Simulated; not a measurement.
System: corundum Cr₂O₃. Method: PBEsol (PAW).

Run with plane-wave cutoff 520 eV, 8×8×8 k mesh, spin-polarised with opposed moments, scalar-relativistic PAW data made under PBE.

Computed at the level's own relaxed cell.

```
CELL_PARAMETERS angstrom
      2.42089     1.39770     4.57703
     -2.42089     1.39770     4.57703
      0.00000    -2.79540     4.57703
ATOMIC_POSITIONS crystal
  Cr 0.84368 0.84368 0.84368
  Cr 0.34368 0.34368 0.34368
  Cr 0.15632 0.15632 0.15632
  Cr 0.65632 0.65632 0.65632
  O  0.43466 0.06534 0.75000
  O  0.06534 0.75000 0.43466
  O  0.56534 0.93466 0.25000
  O  0.25000 0.56534 0.93466
  O  0.93466 0.25000 0.56534
  O  0.75000 0.43466 0.06534
```

Question: Give the elastic tensor (Voigt notation, GPa, ions relaxed, in the Cartesian axes of the cell as printed).

Answer: 
```
  305.6   139.6   192.3   -36.5     0.0     0.0
  139.6   305.6   192.3    36.5     0.0     0.0
  192.3   192.3   352.5     0.0     0.0     0.0
  -36.5    36.5     0.0   153.6     0.0     0.0
    0.0     0.0     0.0     0.0   153.6   -36.5
    0.0     0.0     0.0     0.0   -36.5    83.0
```

Measured, for comparison: elastic constant C11 374 GPa, elastic constant C12 148 GPa, elastic constant C44 159 GPa, elastic constant C33 362 GPa, elastic constant C13 175 GPa, elastic constant C66 113 GPa (temperature not stated, not corrected to a static lattice; as tabulated in Oses et al. (2018), arXiv:1811.08464). Computed (rounded) less measured: elastic constant C11 -18 %, elastic constant C12 -5 %, elastic constant C44 -3 %, elastic constant C33 -3 %, elastic constant C13 +10 %, elastic constant C66 -27 %. A static lattice is as a rule a little smaller and stiffer than an uncorrected measurement, which narrows the difference in the elastic constant C13 and would widen misses of the other sign.

Computed values are for the static lattice.
